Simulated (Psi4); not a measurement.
# NF3 (nitrogen trifluoride): HF/cc-pVTZ

Aim: the vertical ionisation energy of NF3 (nitrogen trifluoride) at HF/cc-pVTZ, from 2 runs. Input form: a QCSchema input.

The calculation is run with Psi4 1.11.

**The experiment to reproduce.**

NIST CCCBDB quotes, for the gas: dipole moment 0.23 D.

The runs below are set against these values where they give the same quantity.

**1. The system as given**

The species is NF3 (4 atoms), meant as a singlet with charge 0. SMILES: `FN(F)F`. Geometry: relaxed at PBE0-D4/def2-TZVP.

Bond lengths: F1–N2 1.360 Å, N2–F3 1.360 Å, N2–F4 1.360 Å. Angles: F1–N2–F3 102.1°, F1–N2–F4 102.1°, F3–N2–F4 102.1°.

**2. A single-point energy at HF/cc-pVTZ**

input.json reads:

```json
{
  "schema_name": "qcschema_input",
  "schema_version": 1,
  "molecule": {
    "schema_name": "qcschema_molecule",
    "schema_version": 2,
    "symbols": ["F", "N", "F", "F"],
    "geometry": [1.16031074, 0.00064251, 2.01620549, 0.66786701, -0.14012319, -0.50313958, -1.20239494, -1.90199045, -0.59004809, -0.62578281, 2.04149003, -0.92301783],
    "molecular_charge": 0,
    "molecular_multiplicity": 1,
    "fix_symmetry": "c1"
  },
  "driver": "energy",
  "model": {
    "method": "scf",
    "basis": "cc-pVTZ"
  },
  "keywords": {
    "reference": "rhf",
    "puream": true,
    "e_convergence": 1e-09,
    "d_convergence": 1e-08,
    "scf_type": "pk",
    "scf_properties": ["LOWDIN_CHARGES", "QUADRUPOLE", "MAYER_INDICES"]
  }
}
```

The run is started by

```
$ psi4 --qcschema input.json -n 1 --memory 2200MB
```

stdout:

```text
[...]
  Running in c1 symmetry.
[...]
  Nuclear repulsion =  134.276059561418833
[...]
  Multiplicity = 1
[...]
  Nalpha       = 17
  Nbeta        = 17
[...]
    Number of basis functions: 120
[...]
   @RHF iter   1:  -352.52578522693892   -5.38564e-01   5.35051e-03 ADIIS/DIIS
[...]
   @RHF iter  11:  -352.67833039587759   -2.59774e-11   9.82184e-09 DIIS
[...]
    Orbital Energies [Eh]
    ---------------------
    Doubly Occupied:
       1A    -26.387040     2A    -26.387035     3A    -26.387002
       4A    -15.902433     5A     -1.799649     6A     -1.657932
       7A     -1.657923     8A     -1.117786     9A     -0.854038
      10A     -0.854036    11A     -0.847603    12A     -0.740986
      13A     -0.740983    14A     -0.682831    15A     -0.682827
      16A     -0.680086    17A     -0.554398
[...]
  @RHF Final Energy:  -352.67833039587759
   => Energetics <=
    Nuclear Repulsion Energy =            134.2760595614188333
    One-Electron Energy =                -758.0396050130985941
    Two-Electron Energy =                 271.0852150558021663
    Total Energy =                       -352.6783303958775946
[...]
 Multipole Moments:
 ------------------------------------------------------------------------------------
     Multipole            Electronic (a.u.)      Nuclear  (a.u.)        Total (a.u.)
 ------------------------------------------------------------------------------------
 L = 1.  Multiply by 2.5417464519 to convert [e a0] to [Debye]
 Dipole X            :         -0.1542799            0.2619290            0.1076490
 Dipole Y            :          0.0324185           -0.0549564           -0.0225379
 Dipole Z            :          0.1162390           -0.1973249           -0.0810860
 Magnitude           :                                                    0.1366426
 L = 2.  Multiply by 1.3450342976 to convert [e a0^2] to [Debye ang]
 Quadrupole XX       :        -46.5568888           31.7249748          -14.8319140
 Quadrupole XY       :         -8.4914999            8.4469461           -0.0445538
[...]
```

The result, in JSON:

```text
{
 "driver": "energy",
 "model": {
  "method": "scf",
  "basis": "cc-pVTZ"
 },
 "success": true,
 "return_result": -352.6783303958776,
 "properties": {
  "calcinfo_nbasis": 120,
  "calcinfo_nmo": 120,
  "calcinfo_nalpha": 17,
  "calcinfo_nbeta": 17,
  "calcinfo_natom": 4,
  "nuclear_repulsion_energy": 134.27605956141883,
  "return_energy": -352.6783303958776,
  "scf_one_electron_energy": -758.0396050130986,
  "scf_two_electron_energy": 271.08521505580217,
  "scf_dipole_moment": [0.10764903524537534, -0.0225378720577869, -0.08108596848977667],
  "scf_total_energy": -352.6783303958776,
  "scf_iterations": 11
 }
}
```

Run time: 5.4 s. Hardware: 1 thread of Intel Xeon 6975P-C (Granite Rapids), shared host; peak memory 0.61 GiB.

**3. The doublet cation at the same level**

job.json reads:

```json
{
 "schema_name": "qcschema_input",
 "schema_version": 1,
 "molecule": {
  "schema_name": "qcschema_molecule",
  "schema_version": 2,
  "symbols": ["F", "N", "F", "F"],
  "geometry": [1.16031074, 0.00064251, 2.01620549, 0.66786701, -0.14012319, -0.50313958, -1.20239494, -1.90199045, -0.59004809, -0.62578281, 2.04149003, -0.92301783],
  "molecular_charge": 1,
  "molecular_multiplicity": 2,
  "fix_symmetry": "c1",
  "fix_com": true,
  "fix_orientation": true
 },
 "driver": "energy",
 "model": {
  "method": "hf",
  "basis": "cc-pVTZ"
 },
 "keywords": {
  "reference": "uhf",
  "puream": true,
  "e_convergence": 1e-09,
  "d_convergence": 1e-08,
  "scf_type": "pk",
  "maxiter": 100
 }
}
```

The run is started by

```
$ psi4 --qcschema job.json -n 1 --memory 2200MB
```

stdout:

```text
[...]
  Running in c1 symmetry.
[...]
  Nuclear repulsion =  134.276059561418833
[...]
  Multiplicity = 2
[...]
  Nalpha       = 17
  Nbeta        = 16
[...]
    Number of basis functions: 120
[...]
   @UHF iter   1:  -351.84465241684029    1.42569e-01   7.39726e-03 ADIIS/DIIS
[...]
   @UHF iter  16:  -352.19908039129535   -1.64846e-12   7.43567e-09 DIIS
[...]
   @S^2 Observed:                7.823031393E-01
[...]
    Orbital Energies [Eh]
    ---------------------
    Alpha Occupied:
       1A    -26.759062     2A    -26.759061     3A    -26.759026
       4A    -16.354414     5A     -2.161004     6A     -2.010850
       7A     -2.010845     8A     -1.513945     9A     -1.240197
      10A     -1.209670    11A     -1.209668    12A     -1.094322
      13A     -1.094320    14A     -1.024864    15A     -1.019923
      16A     -1.019919    17A     -0.999976
    Alpha Virtual:
      18A     -0.134127    19A     -0.134115    20A     -0.075677
      21A      0.237983    22A      0.266476    23A      0.266477
      24A      0.339662    25A      0.587674    26A      0.587676
[...]
  @UHF Final Energy:  -352.19908039129535
   => Energetics <=
    Nuclear Repulsion Energy =            134.2760595614188333
    One-Electron Energy =                -745.9858546733054254
    Two-Electron Energy =                 259.5107147205912383
    Total Energy =                       -352.1990803912953538
  UHF NO Occupations:
  HONO-2 :   15  A 1.9951492
  HONO-1 :   16  A 1.9941520
[...]
 Multipole Moments:
 ------------------------------------------------------------------------------------
     Multipole            Electronic (a.u.)      Nuclear  (a.u.)        Total (a.u.)
 ------------------------------------------------------------------------------------
 L = 1.  Multiply by 2.5417464519 to convert [e a0] to [Debye]
 Dipole X            :          1.7727345           -1.3357340            0.4370004
 Dipole Y            :         -0.3720953            0.2804165           -0.0916789
 Dipole Z            :         -1.3354875            1.0062791           -0.3292084
 Magnitude           :                                                    0.5547545
[...]
```

The result, in JSON:

```text
{
 "driver": "energy",
 "model": {
  "method": "hf",
  "basis": "cc-pVTZ"
 },
 "success": true,
 "return_result": -352.19908039129535,
 "properties": {
  "calcinfo_nbasis": 120,
  "calcinfo_nmo": 120,
  "calcinfo_nalpha": 17,
  "calcinfo_nbeta": 16,
  "calcinfo_natom": 4,
  "nuclear_repulsion_energy": 134.27605956141883,
  "return_energy": -352.19908039129535,
  "scf_one_electron_energy": -745.9858546733054,
  "scf_two_electron_energy": 259.51071472059124,
  "scf_dipole_moment": [0.4370004348898944, -0.09167886973002254, -0.3292084348258135],
  "scf_total_energy": -352.19908039129535,
  "scf_iterations": 16
 }
}
```

Run time: 7.2 s. Hardware: 1 thread of Intel Xeon 6975P-C (Granite Rapids), shared host; peak memory 0.62 GiB.

**4. Outcome**

At HF/cc-pVTZ:

| quantity | value |
| --- | --- |
| singlet NF3: total energy | -352.67833 Eh |
| singlet NF3: dipole moment | 0.35 D |
| singlet NF3: HOMO energy | -15.09 eV |
| singlet NF3: LUMO energy | 6.67 eV |
| singlet NF3: HOMO–LUMO gap | 21.75 eV |
| doublet cation: total energy | -352.19908 Eh |
| doublet cation: HOMO energy (highest over α and β) | -27.21 eV |
| doublet cation: LUMO energy (lowest over α and β) | -10.96 eV |
| doublet cation: ⟨S²⟩ | 0.782 |
| vertical ionisation energy (to the doublet cation) | 13.041 eV |

The vertical ionisation energy comes to 13.04 eV (1258 kJ/mol). The negative HOMO energy of the first species, 15.09 eV, lies 2.04 eV above that difference. At HF/cc-pVTZ: Experiment gives 0.23 D for the dipole moment (NIST CCCBDB), so the computed value is 0.12 D (51 %) too high.
